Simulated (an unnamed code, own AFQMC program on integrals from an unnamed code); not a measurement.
**CH₄Si (singlet): quantum Monte Carlo beside coupled cluster at scale of all distances = 2.388, 6-31G**

Aim: compute CH₄Si (singlet) with auxiliary-field quantum Monte Carlo on the same integrals as coupled cluster, and set the energies side by side.

The runs use the unnamed code, Gaussian basis, and an in-house AFQMC program on its integrals; all values are calculated; 6-31G, frozen cores.

To be run: PBE (unrestricted); r2SCAN (unrestricted); PBE0 (unrestricted); B3LYP (unrestricted); wB97M-V (unrestricted); B2PLYP (unrestricted); CCSD(T) on RHF; CCSDT(Q) on RHF; Phaseless AFQMC, CISD trial on RHF; Phaseless AFQMC, single-determinant trial on RHF; Phaseless AFQMC, first-order trial on RHF; UHF; CCSD(T) on UHF; Phaseless AFQMC, CISD trial on UHF; Phaseless AFQMC, single-determinant trial on UHF; Phaseless AFQMC, first-order trial on UHF; Phaseless AFQMC, CID trial on UHF.

9 further runs of the same task are left out: 9 that didn't finish.

**1. The system**

The geometry derives from a PBE0/def2-TZVP stationary point (not a proven minimum). All distances are scaled together.

6 atoms, charge 0, spin multiplicity 1.

Atoms are counted from 1 here; the program's logs count them from 0.

No contacts short enough for the rule that draws bonds.

**2. PBE (unrestricted)**

The input, in.yaml:

```yaml
crystal:
  periodic: [false, false, false]
  atoms:
    - {symbol: Si, position_ang: [0.000000, 0.000000, 1.265375]}
    - {symbol: C, position_ang: [0.000000, 0.000000, -2.791311]}
    - {symbol: H, position_ang: [0.000000, 2.971761, 3.170376]}
    - {symbol: H, position_ang: [0.000000, -2.971761, 3.170376]}
    - {symbol: H, position_ang: [0.000000, 2.190918, -4.168992]}
    - {symbol: H, position_ang: [0.000000, -2.190918, -4.168992]}
basis:
  gaussian: {orbitals: 6-31G}
magnetization: {spin_polarized: true, initial_magnetization: 0}
hamiltonian: {xc: {name: PBE}}
output: {orbitals: {seedname: orbitals}}
```

Run with:

```bash
> dft run in.yaml --threads 1 --pin off --events-out ev --progress --plain --max-ram 1382MiB
```

What it wrote, shortened:

```text
Functional definition: PBE
  name "PBE"
  cite "Perdew, Burke & Ernzerhof, Phys. Rev. Lett. 77, 3865 (1996) doi:10.1103/PhysRevLett.77.3865"
  parent pbe
[...]
397 factors; integrals over basis functions are off by at most 2.3e-4 eV
[...]
mean field -8952.63779616 eV, -329.0033706932 hartree, gradient 5.9e-6 eV, S^2 3.503435; 30 other end points of the search recorded, 0 dependent functions left out
reference -8952.63785469 eV, -329.0033728439 hartree; 12, 12 occupied and 18, 18 virtual orbitals, 397 factors
Total energy: -8952.63785469 eV, -329.0033728439 hartree
```

It took 23 s on 1 thread of Arm Neoverse V1, shared host.

From the report: ⟨S²⟩ of the determinant 3.503 (pure singlet: 0.00). The determinant is far from a pure spin state, so its energy mixes those of several spin states (harmless only where they are near-degenerate, as at dissociation).

**3. r2SCAN (unrestricted)**

Edit in.yaml of step 2 so:

```diff
@@ -12,3 +12,2 @@
 magnetization: {spin_polarized: true, initial_magnetization: 0}
-hamiltonian: {xc: {name: PBE}}
-output: {orbitals: {seedname: orbitals}}
+hamiltonian: {xc: {name: r2SCAN}}
```

The command is unchanged.

What it wrote, shortened:

```text
Functional definition: r2SCAN
  name "r2SCAN"
  cite "Furness, Kaplan, Ning, Perdew & Sun, J. Phys. Chem. Lett. 11, 8208 (2020) doi:10.1021/acs.jpclett.0c02405"
  cite "Furness, Kaplan, Ning, Perdew & Sun, J. Phys. Chem. Lett. 11, 9248 (2020) doi:10.1021/acs.jpclett.0c03077"
  parent r2scan
[...]
397 factors; integrals over basis functions are off by at most 2.3e-4 eV
[...]
mean field -8956.91957778 eV, -329.1607232652 hartree, gradient 6.9e-6 eV, S^2 3.540546; 24 other end points of the search recorded, 0 dependent functions left out
reference -8956.91959373 eV, -329.1607238516 hartree; 12, 12 occupied and 18, 18 virtual orbitals, 397 factors
Total energy: -8956.91959373 eV, -329.1607238516 hartree
```

Run time: 64 s. Hardware: 1 thread of Arm Neoverse V1, shared host.

From the report: ⟨S²⟩ of the determinant 3.541 (pure singlet: 0.00). The determinant is far from a pure spin state, so its energy mixes those of several spin states (harmless only where they are near-degenerate, as at dissociation).

**4. PBE0 (unrestricted)**

Edit in.yaml of step 3 so:

```diff
@@ -12,2 +12,3 @@
 magnetization: {spin_polarized: true, initial_magnetization: 0}
-hamiltonian: {xc: {name: r2SCAN}}
+hamiltonian: {xc: {name: PBE0}}
+output: {orbitals: {seedname: orbitals}}
```

The command is unchanged.

What it wrote, shortened:

```text
Functional definition: PBE0
  name "PBE0"
  cite "Adamo & Barone, J. Chem. Phys. 110, 6158 (1999) doi:10.1063/1.478522"
  cite "Perdew, Burke & Ernzerhof, Phys. Rev. Lett. 77, 3865 (1996) doi:10.1103/PhysRevLett.77.3865"
  parent pbe
[...]
397 factors; integrals over basis functions are off by at most 2.3e-4 eV
[...]
mean field -8953.45718222 eV, -329.0334825752 hartree, gradient 2.0e-6 eV, S^2 3.724455; 19 other end points of the search recorded, 0 dependent functions left out
reference -8953.45722774 eV, -329.0334842480 hartree; 12, 12 occupied and 18, 18 virtual orbitals, 397 factors
Total energy: -8953.45722774 eV, -329.0334842480 hartree
```

Run time: 25 s. Hardware: 1 thread of Arm Neoverse V1, shared host.

From the report: ⟨S²⟩ of the determinant 3.724 (pure singlet: 0.00). The determinant is far from a pure spin state, so its energy mixes those of several spin states (harmless only where they are near-degenerate, as at dissociation).

**5. B3LYP (unrestricted)**

Edit in.yaml of step 4 so:

```diff
@@ -12,3 +12,2 @@
 magnetization: {spin_polarized: true, initial_magnetization: 0}
-hamiltonian: {xc: {name: PBE0}}
-output: {orbitals: {seedname: orbitals}}
+hamiltonian: {xc: {name: B3LYP}}
```

Same command.

What it wrote, shortened:

```text
Functional definition: B3LYP
  name "B3LYP"
  cite "Stephens, Devlin, Chabalowski & Frisch, J. Phys. Chem. 98, 11623 (1994) doi:10.1021/j100096a001"
  cite "Becke, Phys. Rev. A 38, 3098 (1988) doi:10.1103/PhysRevA.38.3098"
  cite "Lee, Yang & Parr, Phys. Rev. B 37, 785 (1988) doi:10.1103/PhysRevB.37.785"
  cite "Vosko, Wilk & Nusair, Can. J. Phys. 58, 1200 (1980) doi:10.1139/p80-159"
[...]
397 factors; integrals over basis functions are off by at most 2.3e-4 eV
[...]
mean field -8959.10488452 eV, -329.2410318065 hartree, gradient 2.1e-6 eV, S^2 3.424988; 22 other end points of the search recorded, 0 dependent functions left out
reference -8959.10526340 eV, -329.2410457301 hartree; 12, 12 occupied and 18, 18 virtual orbitals, 397 factors
Total energy: -8959.10526340 eV, -329.2410457301 hartree
```

Wall time 21 s (1 thread of Arm Neoverse V1, shared host).

From the report: ⟨S²⟩ of the determinant 3.425 (pure singlet: 0.00). The determinant is far from a pure spin state, so its energy mixes those of several spin states (harmless only where they are near-degenerate, as at dissociation).

**6. wB97M-V (unrestricted)**

Edit in.yaml of step 5 so:

```diff
@@ -12,2 +12,3 @@
 magnetization: {spin_polarized: true, initial_magnetization: 0}
-hamiltonian: {xc: {name: B3LYP}}
+hamiltonian: {xc: {name: wB97M-V}}
+output: {orbitals: {seedname: orbitals}}
```

Launched as before.

What it wrote, shortened:

```text
Functional definition: wB97M-V
  name "wB97M-V"
  cite "Mardirossian & Head-Gordon, J. Chem. Phys. 144, 214110 (2016) doi:10.1063/1.4952647"
  cite "Becke, J. Chem. Phys. 107, 8554 (1997) doi:10.1063/1.475007"
  cite "Vydrov & Van Voorhis, J. Chem. Phys. 133, 244103 (2010) doi:10.1063/1.3521275"
  # Of w^i u^j: cxij and so on, Table III.
[...]
  gx(w, u) = 1 - cx + cx01*u + cx10*w
  gss(w, u) = css00 + css04*u^4 + css10*w + css20*w^2 + css43*w^4*u^3
  gos(w, u) = cos00 + cos10*w + (cos20 + cos21*u)*w^2 + (cos60 + cos61*u)*w^6
[...]
      + integral(e_c_pw_mod_opposite_spin*gos(b97_w_opposite, b97_u_opposite)) + vv10(b, c)
397 factors; integrals over basis functions are off by at most 2.3e-4 eV
155 factors; integrals over basis functions are off by at most 3.2e-5 eV
[...]
mean field -8956.45848488 eV, -329.1437784136 hartree, gradient 8.1e-7 eV, S^2 3.604486; 16 other end points of the search recorded, 0 dependent functions left out
reference -8956.45853336 eV, -329.1437801954 hartree; 12, 12 occupied and 18, 18 virtual orbitals, 397 factors
Total energy: -8956.45853336 eV, -329.1437801954 hartree
```

Run time: 2.1 min. Hardware: 1 thread of Arm Neoverse V1, shared host.

From the report: ⟨S²⟩ of the determinant 3.604 (pure singlet: 0.00). The determinant is far from a pure spin state, so its energy mixes those of several spin states (harmless only where they are near-degenerate, as at dissociation).

**7. B2PLYP (unrestricted)**

Edit in.yaml of step 6 so:

```diff
@@ -12,3 +12,3 @@
 magnetization: {spin_polarized: true, initial_magnetization: 0}
-hamiltonian: {xc: {name: wB97M-V}}
-output: {orbitals: {seedname: orbitals}}
+hamiltonian: {xc: {name: B2PLYP}}
+correlation: {electrons: outside_noble_gas}
```

The command is unchanged.

What it wrote, shortened:

```text
Functional definition: B2PLYP
  name "B2PLYP"
  cite "Grimme, J. Chem. Phys. 124, 034108 (2006) doi:10.1063/1.2148954"
  cite "Becke, Phys. Rev. A 38, 3098 (1988) doi:10.1103/PhysRevA.38.3098"
  cite "Lee, Yang & Parr, Phys. Rev. B 37, 785 (1988) doi:10.1103/PhysRevB.37.785"
[...]
397 factors; integrals over basis functions are off by at most 2.3e-4 eV
[...]
mean field -8952.69793584 eV, -329.0055807854 hartree, gradient 1.5e-10 eV, S^2 3.707109; 27 other end points of the search recorded, 0 dependent functions left out
6 core orbitals not correlated: weight in the atoms' cores, before any rotation towards them, 1.000 or more for the frozen orbitals, at most 0.000 for the correlated occupied ones
reference -8952.69817756 eV, -329.0055896687 hartree; 6, 6 occupied and 18, 18 virtual orbitals, 397 factors
second order -1.53095083 eV of doubles, -0.00000000 eV of singles
Total energy: -8953.11153429 eV, -329.0207802481 hartree
```

It took 35 s on 1 thread of Arm Neoverse V1, shared host.

From the report: ⟨S²⟩ of the determinant 3.707 (pure singlet: 0.00). The determinant is far from a pure spin state, so its energy mixes those of several spin states (harmless only where they are near-degenerate, as at dissociation).

**8. CCSD(T) on RHF**

Edit in.yaml of step 7 so:

```diff
@@ -11,4 +11,3 @@
   gaussian: {orbitals: 6-31G}
-magnetization: {spin_polarized: true, initial_magnetization: 0}
-hamiltonian: {xc: {name: B2PLYP}}
-correlation: {electrons: outside_noble_gas}
+magnetization: {spin_polarized: false}
+correlation: {method: ccsd_t, electrons: outside_noble_gas, hamiltonian_folder: ham}
```

Same command.

What it wrote, shortened:

```text
Functional definition: HF
  name "HF"
  cite "Fock, Z. Phys. 61, 126 (1930) doi:10.1007/BF01340294"
  parent pbe
[...]
397 factors; integrals over basis functions are off by at most 2.3e-4 eV
[...]
mean field -8926.75226190 eV, -328.0520948547 hartree, gradient 2.2e-6 eV, S^2 0.000000; 20 other end points of the search recorded, 0 dependent functions left out; unrestricted orbitals would lower it
[...]
determinant -8926.75226190 eV, -328.0520948547 hartree, with singles and doubles -8940.49067963 eV, -328.5569723942 hartree
determinant -8924.89878269 eV, -327.9839807501 hartree, with singles and doubles -8935.52883071 eV, -328.3746278097 hartree
determinant -8924.37236472 eV, -327.9646352464 hartree, with singles and doubles -8935.97891474 eV, -328.3911680925 hartree
determinant -8924.21871366 eV, -327.9589886743 hartree, with singles and doubles -8935.32096650 eV, -328.3669889409 hartree
[...]
determinant -8923.79303346 eV, -327.9433452155 hartree, with singles and doubles -8937.98417146 eV, -328.4648599178 hartree
determinant -8923.66138721 eV, -327.9385073049 hartree, with singles and doubles -8935.46801156 eV, -328.3723927469 hartree
unrestricted determinant -8939.02274476 eV, -328.5030267827 hartree, S^2 3.8774
6 core orbitals not correlated: weight in the atoms' cores, before any rotation towards them, 1.000 or more for the frozen orbitals, at most 0.000 for the correlated occupied ones
reference -8926.75226190 eV, -328.0520948547 hartree; 6, 6 occupied and 18, 18 virtual orbitals, 397 factors
second order -8.44135389 eV of doubles, -0.00000000 eV of singles
cycle   1  -9.68663348 eV  change    -2.1e0 eV  update   3.6e-1
[...]
cycle  39  -14.57156096 eV  change   -2.7e-6 eV  update   1.3e-6
perturbative correction -1.04882281 eV, -0.0385435272 hartree
WARN: the results are in doubt because among natural orbitals full CI differs from the method by +0.852 eV
Total energy: -8942.37264567 eV, -328.6261333704 hartree
In doubt: among natural orbitals full CI differs from the method by +0.852 eV
```

Wall time 7 s (1 thread of Arm Neoverse V1, shared host).

From the report: correlation -15.6204 eV; T1 0.097; largest double amplitude 0.55. Mind the lines of doubt at the end of the log.

This run also writes the integrals to the folder ham.

**9. CCSDT(Q) on RHF**

Edit in.yaml of step 8 so:

```diff
@@ -12,2 +12,2 @@
 magnetization: {spin_polarized: false}
-correlation: {method: ccsd_t, electrons: outside_noble_gas, hamiltonian_folder: ham}
+correlation: {method: ccsdt_q, electrons: outside_noble_gas}
```

Same command.

What it wrote, shortened:

```text
Functional definition: HF
  name "HF"
  cite "Fock, Z. Phys. 61, 126 (1930) doi:10.1007/BF01340294"
  parent pbe
[...]
627 factors; integrals over basis functions are off by at most 1.2e-7 eV
[...]
mean field -8926.75234866 eV, -328.0520980433 hartree, gradient 2.1e-6 eV, S^2 0.000000; 20 other end points of the search recorded, 0 dependent functions left out; unrestricted orbitals would lower it
[...]
determinant -8926.75234866 eV, -328.0520980433 hartree, with singles and doubles -8940.49060246 eV, -328.5569695582 hartree
determinant -8924.89893729 eV, -327.9839864316 hartree, with singles and doubles -8935.52898222 eV, -328.3746333775 hartree
determinant -8924.37254512 eV, -327.9646418761 hartree, with singles and doubles -8935.97904182 eV, -328.3911727627 hartree
determinant -8924.21887090 eV, -327.9589944528 hartree, with singles and doubles -8935.32114593 eV, -328.3669955348 hartree
[...]
determinant -8923.79316436 eV, -327.9433500261 hartree, with singles and doubles -8937.98420593 eV, -328.4648611848 hartree
determinant -8923.66156809 eV, -327.9385139521 hartree, with singles and doubles -8935.46818241 eV, -328.3723990256 hartree
unrestricted determinant -8939.02282263 eV, -328.5030296445 hartree, S^2 3.8774
6 core orbitals not correlated: weight in the atoms' cores, before any rotation towards them, 1.000 or more for the frozen orbitals, at most 0.000 for the correlated occupied ones
reference -8926.75234866 eV, -328.0520980433 hartree; 6, 6 occupied and 18, 18 virtual orbitals, 627 factors
second order -8.44142057 eV of doubles, -0.00000000 eV of singles
cycle   1  -9.68666000 eV  change    -2.1e0 eV  update   3.7e-1
[...]
cycle  43  -15.10273870 eV  change   -6.3e-7 eV  update   5.1e-7
perturbative correction 1.20096933 eV, 0.0441348087 hartree
WARN: the results are in doubt because among natural orbitals full CI differs from the method by -0.323 eV
Total energy: -8940.65411804 eV, -328.5629786448 hartree
In doubt: among natural orbitals full CI differs from the method by -0.323 eV
```

It took 10 s on 1 thread of Arm Neoverse V1, shared host.

From the report: correlation -13.9018 eV; T1 0.097; largest double amplitude 0.56. The program marks this result as in doubt; its last lines say why.

**10. Phaseless AFQMC, CISD trial on RHF**

It reads the integrals that the CCSD(T) run on this determinant wrote.

Run with:

```bash
> afqmc ham --method phaseless --trial cisd --walkers 70 --populations 1 --least-time 40 --time-step 0.005 --steps-per-block 50 --equilibration-blocks 40 --max-blocks 300 --target-error 0.00084 --factor-cut 1e-05 --seed 2599 --release-times 0.24,0.51,0.99,1.62,2.4 --release-step 0.03 --release-every 4 --taylor-order 6
```

What it wrote:

```text
orbitals 24  electrons 6 6  factors 119 of 397
reference energy -328.05209485 Eh
CCSD correlation -0.53549594 Eh in 29 cycles, weight of the determinant in the CISD state 0.2698
energy of the start -328.587591 Eh
 block  time / (1/Eh)  mean weight  energy / Eh
     1     0.250  0.9986  -328.545981
     2     0.500  0.9994  -328.524821
     3     0.750  0.9994  -328.510983
     4     1.000  1.0008  -328.502724
     5     1.250  0.9987  -328.505005
     6     1.500  0.9997  -328.494079
     7     1.750  1.0005  -328.493267
     8     2.000  0.9992  -328.493219
     9     2.250  0.9998  -328.504641
    10     2.500  0.9996  -328.502045
    17     4.250  1.0004  -328.479361
    25     6.250  1.0004  -328.527873
    33     8.250  1.0030  -328.566463
    41    10.250  0.9984  -328.565511
    49    12.250  0.9910  -328.429096
    57    14.250  1.0008  -328.498879
    65    16.250  0.9997  -328.505174
    73    18.250  0.9996  -328.527645
    81    20.250  1.0006  -328.553433
    89    22.250  0.9988  -328.531947
    97    24.250  0.9881  -328.495992
   105    26.250  0.9981  -328.494494
   113    28.250  1.0000  -328.509016
   121    30.250  0.9870  -328.506928
   129    32.250  1.0009  -328.527121
   137    34.250  0.9994  -328.534635
   145    36.250  1.0003  -328.522147
   153    38.250  1.0004  -328.516475
   161    40.250  1.0011  -328.521496
   169    42.250  1.0015  -328.572595
   177    44.250  1.0022  -328.524187
   185    46.250  0.9978  -328.499995
   193    48.250  1.0012  -328.491926
   201    50.250  1.0018  -328.508549
   209    52.250  1.0019  -328.481880
   217    54.250  1.0030  -328.492146
   225    56.250  0.9982  -328.480118
   233    58.250  1.0008  -328.485365
   241    60.250  1.0008  -328.536289
   249    62.250  0.9996  -328.507865
   257    64.250  1.0001  -328.480321
   265    66.250  1.0033  -328.538554
   273    68.250  0.9997  -328.448834
   281    70.250  0.9857  -328.532766
   289    72.250  0.9965  -328.540459
   297    74.250  1.0011  -328.511401
   305    76.250  1.0012  -328.492280
   313    78.250  1.0014  -328.495389
   321    80.250  1.0016  -328.497635
   329    82.250  0.9997  -328.516384
   337    84.250  0.9982  -328.536491
blocks merged  error / Eh  count
     1  0.001713  300
     2  0.002128  150
     4  0.002498  75
     8  0.002938  37
    16  0.003318  18
    32  0.004156  9
released: time / (1/Eh)  energy / Eh  error  mean overlap
  0.24  -328.510035  0.003866  0.9947
  0.51  -328.520733  0.004301  0.9884
  0.99  -328.525893  0.006116  1.0234
  1.62  -328.528805  0.008868  1.0252
  2.40  -328.554490  0.010808  1.0023
energy -328.505805 +/- 0.003318 Eh
```

Energy -8939.0983 ± 0.0903 eV. The run doesn't count as converged. Caveats: constraint bias not in the error; error above the target; large difference. The error still grows with block length (0.0800 to 0.1131 eV), so the bar may be too small.

**11. Phaseless AFQMC, single-determinant trial on RHF**

It reads the integrals that the CCSD(T) run on this determinant wrote.

Run with:

```bash
> afqmc ham --method phaseless --trial hf --walkers 140 --populations 1 --least-time 40 --time-step 0.005 --steps-per-block 20 --equilibration-blocks 160 --max-blocks 600 --target-error 0.00252 --factor-cut 1e-05 --seed 2260 --taylor-order 6
```

What it wrote:

```text
orbitals 24  electrons 6 6  factors 119 of 397
reference energy -328.05209485 Eh
CCSD correlation -0.53549594 Eh in 29 cycles, weight of the determinant in the CISD state 0.2698
energy of the start -328.052095 Eh
 block  time / (1/Eh)  mean weight  energy / Eh
     1     0.100  0.9998  -328.080402
     2     0.200  1.0016  -328.104260
     3     0.300  1.0010  -328.122113
     4     0.400  1.0007  -328.140569
     5     0.500  1.0021  -328.158218
     6     0.600  1.0000  -328.172463
     7     0.700  1.0005  -328.184587
     8     0.800  1.0010  -328.197598
     9     0.900  1.0016  -328.209100
    10     1.000  1.0007  -328.225848
    20     2.000  1.0011  -328.304796
    39     3.900  1.0016  -328.416048
    58     5.800  1.0011  -328.414906
    77     7.700  1.0002  -328.341119
    96     9.600  1.0016  -328.388356
   115    11.500  0.9996  -328.405049
   134    13.400  1.0001  -328.359736
   153    15.300  1.0005  -328.408975
   172    17.200  1.0008  -328.425612
   191    19.100  1.0050  -328.489476
   210    21.000  1.0011  -328.486154
   229    22.900  1.0003  -328.423123
   248    24.800  0.9976  -328.401916
   267    26.700  1.0004  -328.399131
   286    28.600  0.9988  -328.458165
   305    30.500  0.9988  -328.391862
   324    32.400  0.9944  -328.380948
   343    34.300  1.0006  -328.359080
   362    36.200  1.0020  -328.401314
   381    38.100  0.9989  -328.406533
   400    40.000  1.0023  -328.408680
   419    41.900  1.0002  -328.353910
   438    43.800  1.0000  -328.357880
   457    45.700  0.9993  -328.391134
   476    47.600  1.0021  -328.431601
   495    49.500  1.0038  -328.487881
   514    51.400  0.9998  -328.533925
   533    53.300  0.9996  -328.364182
   552    55.200  0.9989  -328.402444
   571    57.100  0.9991  -328.357397
   590    59.000  0.9981  -328.382208
   609    60.900  1.0008  -328.360175
   628    62.800  1.0006  -328.331765
   647    64.700  0.9996  -328.383498
   666    66.600  0.9998  -328.418348
   685    68.500  0.9993  -328.397399
   704    70.400  0.9989  -328.376011
   723    72.300  1.0014  -328.389566
   742    74.200  0.9998  -328.331998
blocks merged  error / Eh  count
     1  0.001937  600
     2  0.002511  300
     4  0.003341  150
     8  0.004283  75
    16  0.005314  37
    32  0.007273  18
    64  0.007910  9
energy -328.394422 +/- 0.007273 Eh
```

Energy -8936.0675 ± 0.1979 eV. The run doesn't count as converged. Caveats: constraint bias not in the error; error not settled; error above the target; large difference.

[end of part 1 of 2]
